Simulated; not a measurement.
CHClS2, singlet: a pair in one relaxed arrangement.

in.yaml

```yaml
crystal:
  periodic: [false, false, false]
  atoms:
    - {symbol: Cl, position_ang: [-0.393645, 0.118533, -2.500414]}
    - {symbol: H, position_ang: [0.350005, -0.050294, -1.465945]}
    - {symbol: S, position_ang: [-1.430962, 0.268330, 1.788811]}
    - {symbol: C, position_ang: [0.011944, -0.022309, 1.326050]}
    - {symbol: S, position_ang: [1.462559, -0.314359, 0.851399]}
basis:
  gaussian: {orbitals: "def2-TZVPPD.json"}
hamiltonian: {xc: r2scan, dispersion: d4}
```

The basis file named in the input lies beside it (Basis Set Exchange, JSON).

Launched with

```bash
dft run in.yaml --threads 4 --pin off --events-out ev --progress --plain --max-ram 9574MiB
```

Output of the program:

```
Functional definition: r2SCAN
  name "r2SCAN"
  cite "Furness, Kaplan, Ning, Perdew & Sun, J. Phys. Chem. Lett. 11, 8208 (2020) doi:10.1021/acs.jpclett.0c02405"
  cite "Furness, Kaplan, Ning, Perdew & Sun, J. Phys. Chem. Lett. 11, 9248 (2020) doi:10.1021/acs.jpclett.0c03077"
  parent r2scan
  parameter k0 = 0.174
  parameter k1 = 0.065
  parameter a1 = 4.9479
  exchange = r2scan_x(k0 = k0, k1 = k1, a1 = a1)
  correlation = r2scan_c
1193 factors; their error is unknown
mean field evaluation 1: about -35240.5588 eV, gradient 4.7e1 eV
mean field evaluation 2: about -35218.5893 eV, gradient 9.7e1 eV
mean field evaluation 4: about -35245.5380 eV, gradient 4.6e0 eV
mean field evaluation 8: about -35245.5896 eV, gradient 1.7e-1 eV
mean field evaluation 16: about -35245.5636 eV, gradient 1.6e-4 eV
mean field -35245.56363514 eV, -1295.2505732902 hartree, gradient 1.0e-5 eV, S^2 0.000000; 0 other end points of the search recorded, 0 dependent functions left out
reference -35245.56366138 eV, -1295.2505742545 hartree; 28, 28 occupied and 179, 179 virtual orbitals, 1193 factors
Total energy: -35245.59722342 eV, -1295.2518076370 hartree
```

Hardware: 4 CPU threads of an Arm Neoverse V2, shared host. Wall time about 3.7 s.
